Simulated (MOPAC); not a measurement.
Job for MOPAC: AM1 on C4H10 (SMILES CC(C)C).

```
AM1 1SCF PRECISE CHARGE=0 THREADS=1
C4H10

C     -0.26208668 1     1.20049281 1    -0.78186074 1
C     -0.10165187 1     0.18175842 1     0.34658937 1
C     -1.04006638 1    -1.00865314 1     0.14837390 1
C      1.35095819 1    -0.27910358 1     0.46705864 1
H      0.00187357 1     0.75357583 1    -1.74470924 1
H     -1.29205859 1     1.55679169 1    -0.85215526 1
H      0.38443904 1     2.06741082 1    -0.62957328 1
H     -0.37721755 1     0.67447766 1     1.28621356 1
H     -0.95220068 1    -1.72476687 1     0.96824834 1
H     -2.08248184 1    -0.68787416 1     0.09170576 1
H     -0.80310223 1    -1.53553477 1    -0.78045764 1
H      1.67409808 1    -0.77843776 1    -0.45094867 1
H      1.47699991 1    -0.98466651 1     1.29109085 1
H      2.02249707 1     0.56452954 1     0.64042443 1
```

The log:

```
*******************************************************************************
 **                                                                           **
 **                              MOPAC v23.2.5                                **
 **                                                                           **
 *******************************************************************************
 ** MOPAC's Digital Object Identifier: https://doi.org/10.5281/zenodo.6511958 **
 **                                                                           **
 ** Please cite the open-source release paper for use of this MOPAC version:  **
 ** J. E. Moussa and J. J. P. Stewart (2026)                                  **
 ** MOPAC: An open-source semiempirical molecular orbital program             **
 ** J. Open Source Softw., 11(119), 8025, https://doi.org/10.21105/joss.08025 **
 *******************************************************************************

                              AM1 CALCULATION RESULTS

 *******************************************************************************
 *  AM1        - The AM1 Hamiltonian to be used
 *
 *
 *
 *                 CHARGE ON SYSTEM = 0
 *
 *
 *
 *  PRECISE    - TIGHTER CRITERIA TO BE USED
 *  1SCF       - DO 1 SCF AND THEN STOP
 *  THREADS=1  - MULTI-THREADING NOT USED
 *  T=         - A TIME OF 172800.0 SECONDS REQUESTED
 *  DUMP=N     - RESTART FILE WRITTEN EVERY 7200.0 SECONDS REQUESTED
 *******************************************************************************
AM1 1SCF PRECISE CHARGE=0 THREADS=1
 C4H10

   ATOM   CHEMICAL          X               Y               Z
  NUMBER   SYMBOL      (ANGSTROMS)     (ANGSTROMS)     (ANGSTROMS)

     1       C         -0.26208668  *   1.20049281  *  -0.78186074  *
     2       C         -0.10165187  *   0.18175842  *   0.34658937  *
     3       C         -1.04006638  *  -1.00865314  *   0.14837390  *
     4       C          1.35095819  *  -0.27910358  *   0.46705864  *
     5       H          0.00187357  *   0.75357583  *  -1.74470924  *
     6       H         -1.29205859  *   1.55679169  *  -0.85215526  *
     7       H          0.38443904  *   2.06741082  *  -0.62957328  *
     8       H         -0.37721755  *   0.67447766  *   1.28621356  *
     9       H         -0.95220068  *  -1.72476687  *   0.96824834  *
    10       H         -2.08248184  *  -0.68787416  *   0.09170576  *
    11       H         -0.80310223  *  -1.53553477  *  -0.78045764  *
    12       H          1.67409808  *  -0.77843776  *  -0.45094867  *
    13       H          1.47699991  *  -0.98466651  *   1.29109085  *
    14       H          2.02249707  *   0.56452954  *   0.64042443  *



          CARTESIAN COORDINATES

    NO.       ATOM           X           Y           Z

     1         C         -0.2621      1.2005     -0.7819
     2         C         -0.1017      0.1818      0.3466
     3         C         -1.0401     -1.0087      0.1484
     4         C          1.3510     -0.2791      0.4671
     5         H          0.0019      0.7536     -1.7447
     6         H         -1.2921      1.5568     -0.8522
     7         H          0.3844      2.0674     -0.6296
     8         H         -0.3772      0.6745      1.2862
     9         H         -0.9522     -1.7248      0.9682
    10         H         -2.0825     -0.6879      0.0917
    11         H         -0.8031     -1.5355     -0.7805
    12         H          1.6741     -0.7784     -0.4509
    13         H          1.4770     -0.9847      1.2911
    14         H          2.0225      0.5645      0.6404

  H: (AM1): M.J.S. DEWAR ET AL, J. AM. CHEM. SOC. 107 3902-3909 (1985)
  C: (AM1): M.J.S. DEWAR ET AL, J. AM. CHEM. SOC. 107 3902-3909 (1985)

           Empirical Formula: C4 H10  =    14 atoms



      MOLECULAR POINT GROUP   :   C3v


      RHF CALCULATION, NO. OF DOUBLY OCCUPIED LEVELS = 13


 -------------------------------------------------------------------------------
 AM1 1SCF PRECISE CHARGE=0 THREADS=1
 C4H10



     1SCF WAS SPECIFIED, SO BFGS WAS NOT USED
     SCF FIELD WAS ACHIEVED


                              AM1 CALCULATION
                                                       MOPAC v23.2.5 Linux




          FINAL HEAT OF FORMATION =        -26.26182 KCAL/MOL =    -109.87946 KJ/MOL


          COSMO AREA              =        114.34 SQUARE ANGSTROMS
          COSMO VOLUME            =        102.04 CUBIC ANGSTROMS

          IONIZATION POTENTIAL    =         11.354973 EV
          HOMO LUMO ENERGIES (EV) =        -11.355  3.908
          NO. OF FILLED LEVELS    =         13
          MOLECULAR WEIGHT        =         58.1230         POINT GROUP:  C3v

          MOLECULAR DIMENSIONS (Angstroms)

            Atom       Atom       Distance
            H    14    H    10     4.32671
            H     7    H     9     3.74712
            H    12    H     8     2.65858


          SCF CALCULATIONS        =          1





   ATOM   CHEMICAL          X               Y               Z
  NUMBER   SYMBOL      (ANGSTROMS)     (ANGSTROMS)     (ANGSTROMS)

     1       C         -0.26208668  *   1.20049281  *  -0.78186074  *
     2       C         -0.10165187  *   0.18175842  *   0.34658937  *
     3       C         -1.04006638  *  -1.00865314  *   0.14837390  *
     4       C          1.35095819  *  -0.27910358  *   0.46705864  *
     5       H          0.00187357  *   0.75357583  *  -1.74470924  *
     6       H         -1.29205859  *   1.55679169  *  -0.85215526  *
     7       H          0.38443904  *   2.06741082  *  -0.62957328  *
     8       H         -0.37721755  *   0.67447766  *   1.28621356  *
     9       H         -0.95220068  *  -1.72476687  *   0.96824834  *
    10       H         -2.08248184  *  -0.68787416  *   0.09170576  *
    11       H         -0.80310223  *  -1.53553477  *  -0.78045764  *
    12       H          1.67409808  *  -0.77843776  *  -0.45094867  *
    13       H          1.47699991  *  -0.98466651  *   1.29109085  *
    14       H          2.02249707  *   0.56452954  *   0.64042443  *

                             CARTESIAN COORDINATES

   1    C       -0.262086680     1.200492810    -0.781860740
   2    C       -0.101651870     0.181758420     0.346589370
   3    C       -1.040066380    -1.008653140     0.148373900
   4    C        1.350958190    -0.279103580     0.467058640
   5    H        0.001873570     0.753575830    -1.744709240
   6    H       -1.292058590     1.556791690    -0.852155260
   7    H        0.384439040     2.067410820    -0.629573280
   8    H       -0.377217550     0.674477660     1.286213560
   9    H       -0.952200680    -1.724766870     0.968248340
  10    H       -2.082481840    -0.687874160     0.091705760
  11    H       -0.803102230    -1.535534770    -0.780457640
  12    H        1.674098080    -0.778437760    -0.450948670
  13    H        1.476999910    -0.984666510     1.291090850
  14    H        2.022497070     0.564529540     0.640424430


           Empirical Formula: C4 H10  =    14 atoms



      MOLECULAR POINT GROUP   :   C3v


                  EIGENVALUES
 -36.70343 -28.06958 -28.06941 -21.02062 -16.00727 -14.78542 -14.78528 -13.07623
 -13.07621 -12.55357 -11.83284 -11.83274 -11.35497   3.90776   4.08324   4.08326
   4.68777   4.68778   4.77057   4.83279   5.06753   5.06755   5.17436   5.39389
   5.39392   5.46663


              NET ATOMIC CHARGES AND DIPOLE CONTRIBUTIONS

  ATOM NO.   TYPE          CHARGE      No. of ELECS.   s-Pop       p-Pop
    1          C          -0.204531        4.2045     1.21778     2.98675
    2          C          -0.103814        4.1038     1.20676     2.89706
    3          C          -0.204532        4.2045     1.21778     2.98675
    4          C          -0.204533        4.2045     1.21778     2.98675
    5          H           0.069996        0.9300     0.93000
    6          H           0.070981        0.9290     0.92902
    7          H           0.070985        0.9290     0.92901
    8          H           0.081524        0.9185     0.91848
    9          H           0.070980        0.9290     0.92902
   10          H           0.070986        0.9290     0.92901
   11          H           0.069996        0.9300     0.93000
   12          H           0.069998        0.9300     0.93000
   13          H           0.070984        0.9290     0.92902
   14          H           0.070980        0.9290     0.92902
 DIPOLE           X         Y         Z       TOTAL
 POINT-CHG.    -0.002     0.004     0.008     0.010
 HYBRID         0.007    -0.013    -0.025     0.029
 SUM            0.005    -0.009    -0.016     0.019


          ATOMIC ORBITAL ELECTRON POPULATIONS

     Atom    s        px        py        pz
    1  C   1.21778   1.01684   0.98563   0.98429
    2  C   1.20676   0.94942   0.95778   0.98986
    3  C   1.21778   0.99059   0.97714   1.01902
    4  C   1.21778   0.95542   1.01236   1.01897
    5  H   0.93000
    6  H   0.92902
    7  H   0.92901
    8  H   0.91848
    9  H   0.92902
   10  H   0.92901
   11  H   0.93000
   12  H   0.93000
   13  H   0.92902
   14  H   0.92902

 **********************
 *                    *
 * JOB ENDED NORMALLY *
 *                    *
 **********************




 == MOPAC DONE ==
```

The run finished.

Cost: about 0.03 core-seconds (a rough figure).
